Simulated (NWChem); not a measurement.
# CH4O (methanol) at M06-2X/6-31G

Aim: the vertical ionisation energy of CH4O (methanol) at M06-2X/6-31G, from 2 runs. 

The calculation is run with NWChem 7.3.0.

**Experimental background.**

NIST CCCBDB quotes, for the gas: vertical ionisation energy 10.96 eV; dipole moment 1.7 D.

The runs below are set against these values where they give the same quantity.

**1. The system as given**

CH4O: 6 atoms, total charge 0, spin state singlet. SMILES: `CO`. The shape is that of a PBE0-D4/def2-TZVP optimisation.

Bond lengths: C1–O2 1.409 Å, C1–H3 1.090 Å, C1–H4 1.097 Å, C1–H5 1.097 Å, O2–H6 0.959 Å. Angles: C1–O2–H6 108.5°, O2–C1–H3 107.0°, O2–C1–H4 112.4°, O2–C1–H5 112.4°, H3–C1–H4 108.1°, H3–C1–H5 108.1°, H4–C1–H5 108.6°.

**2. A single-point energy at M06-2X/6-31G**

ch4o.nw

```
start ch4o
title "CH4O"
memory 2200 mb
charge 0

geometry units angstrom noautosym nocenter noautoz
  C     -0.088400    -0.207400    -0.275700
  O     -0.165000     0.316500     1.030100
  H     -0.864700    -0.968400    -0.360900
  H      0.878800    -0.683600    -0.479200
  H     -0.272700     0.554400    -1.043400
  H      0.512100     0.988500     1.129100
end

basis spherical bse
  C library 6-31G
  O library 6-31G
  H library 6-31G
end

dft
  xc m06-2x
  grid fine
  convergence energy 1e-08
  maxiter 100
  mulliken
  noprint "final vectors analysis"
end

task dft energy
```

Launch:

```sh
$ nwchem ch4o.nw > ch4o.out
```

The program printed:

```text
Northwest Computational Chemistry Package (NWChem) 7.3.0
             --------------------------------------------------------

           Job information
           ---------------

    nwchem branch   = 7.3.0
    use scalapack   = T
    input           = ch4o.nw
    prefix          = ch4o.
    data base       = ./ch4o.db
    status          = startup
    nproc           =        1

           Memory information
           ------------------

    heap     =     72089600 doubles =      550.0 Mbytes
    stack    =     72089597 doubles =      550.0 Mbytes
    global   =    144179200 doubles =     1100.0 Mbytes (distinct from heap & stack)
    total    =    288358397 doubles =     2200.0 Mbytes
    verify   = yes
    hardfail = no

           Directory information
           ---------------------

  0 permanent = .
  0 scratch   = .

                                NWChem Input Module
                                -------------------

                                       CH4O
                                       ----

 Scaling coordinates for geometry "geometry" by  1.889725989
 (inverse scale =  0.529177249)

                             Geometry "geometry" -> ""
                             -------------------------

 Output coordinates in angstroms (scale by  1.889725989 to convert to a.u.)

  No.       Tag          Charge          X              Y              Z
 ---- ---------------- ---------- -------------- -------------- --------------
    1 C                    6.0000    -0.08840000    -0.20740000    -0.27570000
    2 O                    8.0000    -0.16500000     0.31650000     1.03010000
    3 H                    1.0000    -0.86470000    -0.96840000    -0.36090000
    4 H                    1.0000     0.87880000    -0.68360000    -0.47920000
    5 H                    1.0000    -0.27270000     0.55440000    -1.04340000
    6 H                    1.0000     0.51210000     0.98850000     1.12910000

      Atomic Mass
      -----------

      C                 12.000000
      O                 15.994910
      H                  1.007825

 Effective nuclear repulsion energy (a.u.)      40.4580055370

            Nuclear Dipole moment (a.u.)
            ----------------------------
        X                 Y               Z
 ---------------- ---------------- ----------------
    -3.0177034312     2.2270420775    11.0212599106

            XYZ format geometry
            -------------------
     6
 geometry
 C                    -0.08840000    -0.20740000    -0.27570000
 O                    -0.16500000     0.31650000     1.03010000
 H                    -0.86470000    -0.96840000    -0.36090000
 H                     0.87880000    -0.68360000    -0.47920000
 H                    -0.27270000     0.55440000    -1.04340000
 H                     0.51210000     0.98850000     1.12910000

 ==============================================================================
                                internuclear distances
 ------------------------------------------------------------------------------
       center one      |      center two      | atomic units |  angstroms
 ------------------------------------------------------------------------------
    2 O                |   1 C                |     2.66274  |     1.40906
    3 H                |   1 C                |     2.06060  |     1.09042
    4 H                |   1 C                |     2.07324  |     1.09711
    5 H                |   1 C                |     2.07325  |     1.09712
    6 H                |   2 O                |     1.81241  |     0.95909
 ------------------------------------------------------------------------------
                         number of included internuclear distances:          5
 ==============================================================================

 ==============================================================================
                                 internuclear angles
 ------------------------------------------------------------------------------
        center 1       |       center 2       |       center 3       |  degrees
 ------------------------------------------------------------------------------
    2 O                |   1 C                |   3 H                |   107.05
    2 O                |   1 C                |   4 H                |   112.41
    2 O                |   1 C                |   5 H                |   112.41
    3 H                |   1 C                |   4 H                |   108.07
    3 H                |   1 C                |   5 H                |   108.08
    4 H                |   1 C                |   5 H                |   108.64
    1 C                |   2 O                |   6 H                |   108.53
 ------------------------------------------------------------------------------
                            number of included internuclear angles:          7
 ==============================================================================

                      Basis "ao basis" -> "" (spherical)
                      -----
  [basis functions not shown]

 Summary of "ao basis" -> "" (spherical)
 ------------------------------------------------------------------------------
       Tag                 Description            Shells   Functions and Types
 ---------------- ------------------------------  ------  ---------------------
 C                           6-31G                   5        9   3s2p
 O                           6-31G                   5        9   3s2p
 H                           6-31G                   2        2   2s

                                 NWChem DFT Module
                                 -----------------

                                       CH4O

 Summary of "ao basis" -> "ao basis" (spherical)
 ------------------------------------------------------------------------------
       Tag                 Description            Shells   Functions and Types
 ---------------- ------------------------------  ------  ---------------------
 C                           6-31G                   5        9   3s2p
 O                           6-31G                   5        9   3s2p
 H                           6-31G                   2        2   2s

  Caching 1-el integrals
  itol2e modified to match energy
  convergence criterion.
  tol_rho modified to match energy
  convergence criterion.

            General Information
            -------------------
          SCF calculation type: DFT
          Wavefunction type:  closed shell.
          No. of atoms     :     6
          No. of electrons :    18
           Alpha electrons :     9
            Beta electrons :     9
          Charge           :     0
          Spin multiplicity:     1
          Use of symmetry is: off; symmetry adaption is: off
          Maximum number of iterations: 100
          AO basis - number of functions:    26
                     number of shells:    18
          Convergence on energy requested:  1.00D-08
          Convergence on density requested:  1.00D-05
          Convergence on gradient requested:  5.00D-04

              XC Information
              --------------
                       M06-2X Method XC Functional
                     Hartree-Fock (Exact) Exchange  0.540
                        M06-2X Exchange Functional  1.000
                      M06-2X Correlation Potential  1.000

             Grid Information
             ----------------
          Grid used for XC integration:  fine
          Radial quadrature: Mura-Knowles
          Angular quadrature: Lebedev.
          Tag              B.-S. Rad. Rad. Pts. Rad. Cut. Ang. Pts.
          ---              ---------- --------- --------- ---------
          C                   0.70       70           7.0       590
          O                   0.60       70           7.0       590
          H                   0.35       60           8.0       590
          Grid pruning is: on
          Number of quadrature shells:   380
          Spatial weights used:  Erf1

          Convergence Information
          -----------------------
          Convergence aids based upon iterative change in
          total energy or number of iterations.
          Levelshifting, if invoked, occurs when the
          HOMO/LUMO gap drops below (HL_TOL):  1.00D-02
          DIIS, if invoked, will attempt to extrapolate
          using up to (NFOCK): 10 stored Fock matrices.

                    Damping( 0%)  Levelshifting(0.5)       DIIS
                  --------------- ------------------- ---------------
          dE  on:    start            ASAP                start
          dE off:    2 iters        100 iters           100 iters

      Screening Tolerance Information
      -------------------------------
          Density screening/tol_rho:  1.00D-11
          AO Gaussian exp screening on grid/accAOfunc:  18
          CD Gaussian exp screening on grid/accCDfunc:  20
          XC Gaussian exp screening on grid/accXCfunc:  20
          Schwarz screening/accCoul:  1.00D-09

      Superposition of Atomic Density Guess
      -------------------------------------

 Sum of atomic energies:        -114.40753651

      Non-variational initial energy
      ------------------------------

 Total energy =    -115.303364
 1-e energy   =    -235.192572
 2-e energy   =      79.431203
 HOMO         =      -0.362986
 LUMO         =       0.128273

   Time after variat. SCF:      0.1

     ---------------------------------------------
      Total Density - Mulliken Population Analysis
     ---------------------------------------------

    Atom       Charge   Shell Charges
 -----------   ------   -------------------------------------------------------
    1 C    6     6.17   2.00  0.70  1.86  0.64  0.96
    2 O    8     8.88   2.00  0.93  3.08  0.93  1.94
    3 H    1     0.81   0.49  0.32
    4 H    1     0.82   0.49  0.33
    5 H    1     0.82   0.49  0.33
    6 H    1     0.49   0.39  0.10
   Time prior to 1st pass:      0.1

 Grid_pts file          = ./ch4o.gridpts.0
 Record size in doubles =  12289        No. of grid_pts per rec  =   3070
 Max. records in memory =     82        Max. recs in file   = *********

           Memory utilization after 1st SCF pass:
           Heap Space remaining (MW):       37.53            37525640
          Stack Space remaining (MW):       72.09            72089284

   convergence    iter        energy       DeltaE   RMS-Dens  Diis-err    time
 ---------------- ----- ----------------- --------- --------- ---------  ------
 d= 0,ls=0.0,diis     1   -115.5792707150 -1.56D+02  2.40D-02  3.05D-01     0.8
 d= 0,ls=0.0,diis     2   -115.5925980077 -1.33D-02  1.05D-02  2.72D-01     1.3
 d= 0,ls=0.0,diis     3   -115.6177691867 -2.52D-02  1.25D-03  3.80D-03     1.9
 d= 0,ls=0.0,diis     4   -115.6181289215 -3.60D-04  3.13D-04  1.08D-04     2.4
 d= 0,ls=0.0,diis     5   -115.6181425095 -1.36D-05  8.71D-05  1.11D-05     3.0
  Resetting Diis
 d= 0,ls=0.0,diis     6   -115.6181440088 -1.50D-06  1.56D-05  4.18D-08     3.6
 d= 0,ls=0.0,diis     7   -115.6181440201 -1.13D-08  2.43D-06  9.51D-10     4.1
 d= 0,ls=0.0,diis     8   -115.6181440204 -2.75D-10  6.39D-07  1.22D-10     4.7

         Total DFT energy =     -115.618144020399
      One electron energy =     -237.080810496521
           Coulomb energy =       96.466370472626
    Exchange-Corr. energy =      -15.461709533536
 Nuclear repulsion energy =       40.458005537033

 Numeric. integr. density =       18.000000282356

     Total iterative time =      4.6s

     ---------------------------------------------
      Total Density - Mulliken Population Analysis
     ---------------------------------------------

    Atom       Charge   Shell Charges
 -----------   ------   -------------------------------------------------------
    1 C    6     6.19   2.00  0.67  2.09  0.60  0.84
    2 O    8     8.64   2.00  0.90  2.91  1.00  1.83
    3 H    1     0.82   0.54  0.29
    4 H    1     0.86   0.54  0.32
    5 H    1     0.86   0.54  0.32
    6 H    1     0.63   0.51  0.11

     -------------------------------------------
      Total Density - Lowdin Population Analysis
     -------------------------------------------

    Atom       Charge   Shell Charges
 -----------   ------   -------------------------------------------------------
    1 C    6     6.15   1.99  0.56  1.88  0.44  1.28
    2 O    8     8.44   1.99  0.87  2.78  0.73  2.06
    3 H    1     0.88   0.52  0.36
    4 H    1     0.91   0.52  0.38
    5 H    1     0.91   0.52  0.38
    6 H    1     0.72   0.49  0.23

 center of mass
 --------------
 x =  -0.20324343 y =   0.14536830 z =   0.73212114

 moments of inertia (a.u.)
 ------------------
          73.070115932911          -0.878366131061           1.185866906191
          -0.878366131061          63.750922978594         -22.035963942410
           1.185866906191         -22.035963942410          23.817083264446

     Multipole analysis of the density
     ---------------------------------

     L   x y z        total         alpha         beta         nuclear
     -   - - -        -----         -----         ----         -------
     0   0 0 0     -0.000000     -9.000000     -9.000000     18.000000

     1   1 0 0      0.551298      1.784501      1.784501     -3.017703
     1   0 1 0      0.245234     -0.990904     -0.990904      2.227042
     1   0 0 1     -0.581572     -5.801416     -5.801416     11.021260

     2   2 0 0     -9.633508     -8.604394     -8.604394      7.575279
     2   1 1 0      1.172552      0.079401      0.079401      1.013749
     2   1 0 1      1.513066      1.577528      1.577528     -1.641990
     2   0 2 0     -8.658758    -11.023457    -11.023457     13.388155
     2   0 1 1      0.900407     -6.988369     -6.988369     14.877144
     2   0 0 2    -11.254291    -26.461347    -26.461347     41.668403

 Task  times  cpu:        4.7s     wall:        4.7s
 Total times  cpu:        4.7s     wall:        4.7s
```

Wall time 5.4 s (1 thread of Intel Xeon Platinum 8175M at 2.50GHz (Skylake/Cascade Lake), shared host); peak memory 0.11 GiB.

[end of part 1 of 2]
